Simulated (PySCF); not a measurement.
# Computed and published core binding energies of `C=CCO`

Measured values to reproduce (core binding energies): C 1s of C3 292.39 eV [1]; O 1s of O4 538.75 eV [1]. Sources and the comparison follow the method.

Compound: C₃H₆O.
Bonds: C1–C2 (double), C2–C3, C3–O4. Hydrogens: H5, H6 on C1; H7 on C2; H8, H9 on C3; H10 on O4.

The calculation used PySCF 2.14.0, delta-SCF UKS SCAN, pcX-2 on the ionised atom, pcseg-1 elsewhere, spin-free X2C. Each binding energy is the total energy of the core-ionised species, with the hole localised on one atom, minus that of the ground state; both are solved self-consistently, so orbital relaxation is included.

| atom | environment | level | this calculation (eV) | reference (eV) | difference (eV) | source |
| --- | --- | --- | --- | --- | --- | --- |
| C3 | carbinol carbon (C–OH) | C 1s | 292.37 | 292.39 | -0.02 | [1] |
| O4 | alcohol oxygen | O 1s | 538.76 | 538.75 | +0.01 | [1] |

[1] measured, gas; Abu-samha, Wang, Carroll, Saethre, Boerve, Phys. Chem. Chem. Phys. 2026 (oxygen 1s photoelectron spectroscopy of gaseous alcohols) Note: vertical.

Q: How well does this level of theory reproduce the measurements here?

A: Over the 2 different measured values (2 distinct lines) the mean signed difference is 0.00 eV, the mean unsigned one 0.01 eV and the largest 0.02 eV. The calculation is vertical and has no vibrational structure, and measured positions depend on the energy calibration.

Q: What does the calculation give for the levels without a reference value here?

A: C1 C 1s 290.54 eV; C2 C 1s 290.74 eV.

Lowest listed C 1s: C1, bonded to C (double bond) and 2 H. Highest, 1.83 eV above it: C3, bonded to O, C and 2 H.

Isolated species at its PBE0-D3(BJ)/def2-SVP geometry (one conformer only).

Shape of the structure used: `[CH2:1]=[CH:2][CH2:3][OH:4]`: C1–C2–C3–O4 -126°, H–O4–C3–C2 58°.

Run time: the PySCF run behind this (10 atoms in its input) took 24 s of wall time on one thread of Arm Neoverse V1, with a peak memory of 0.43 GiB. The host was shared with other jobs.
